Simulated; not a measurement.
A calculation on rock-salt MgS returned lattice constant a 5.184 Å, formation enthalpy -1.723 eV/atom.

For reference: lattice constant a 5.188 Å (measured, corrected for zero-point motion; as tabulated in Goldzak et al. (2022), arXiv:2208.04865); formation enthalpy -1.79 eV/atom (measured, 298 K, not corrected to a static lattice; as tabulated in Zhang et al. (2018), doi:10.1038/s41524-018-0065-z).

Question: Which level of theory produced these numbers?
A) PBE-D4
B) r²SCAN-D4
C) PBE-D3(BJ)
D) LDA

Answer: B, r²SCAN-D4

The others give: LDA 5.129 Å, -1.542 eV/atom; PBE-D4 5.171 Å, -1.587 eV/atom; PBE-D3(BJ) 5.155 Å, -1.557 eV/atom.

Unless a cell is named, each level is at its own relaxed cell (LDA 16.87, PBE-D3(BJ) 17.12, PBE-D4 17.29, r²SCAN-D4 17.41 Å³/atom).

Caveats: a distance lies near a switch of the dispersion term, which can move the cell (PBE-D4, r²SCAN-D4). The program's density-functional and Hartree–Fock values are scalar-relativistic unless marked +SOC, with PAW data made under PBE.
